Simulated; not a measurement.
We consider zinc-blende MgTe (metastable phase), described by r²SCAN+rVV10 (PAW).

Settings: plane-wave cutoff 560 eV, 10×10×10 k mesh, Fermi–Dirac smearing 0.01 eV, scalar-relativistic PAW data made under PBE.

Energies at three volumes about the minimum:

| V (Å³/atom) | E − E_lowest (meV/atom) |
|---|---|
| 32.709 | 1.68 |
| 33.377 | 0.00 |
| 34.044 | 1.55 |

Task: Fit a parabola by hand: where is the minimum, what lattice constant follows, and what is the bulk modulus?

Result: Slopes: (0.00 − 1.68)/(33.377 − 32.709) = -2.515 and (1.55 − 0.00)/(34.044 − 33.377) = 2.324 meV/Å³. Curvature E″ = 2 × (2.324 − (-2.515))/(34.044 − 32.709) = 7.249 meV/Å⁶. From the middle of the first interval, the slope vanishes at V0 = 33.0430 − (-2.515)/7.249 = 33.390 Å³/atom. B = V0 E″ = 33.390 × 7.249 meV/Å³ × 0.1602 GPa per meV/Å³ = 38.8 GPa. With 8 atoms in the cube, a = (8 × 33.390)^(1/3) = 6.440 Å. The full Birch–Murnaghan fit to all volumes gives V0 = 33.379 Å³/atom and B0 = 38.6 GPa.

Measured, for comparison: lattice constant a 6.42 ± 0.005 Å (room temperature, no zero-point or thermal correction, from epitaxial CdTe/MgTe superlattices; as tabulated in Lucero et al. (2012), arXiv:1111.4515).
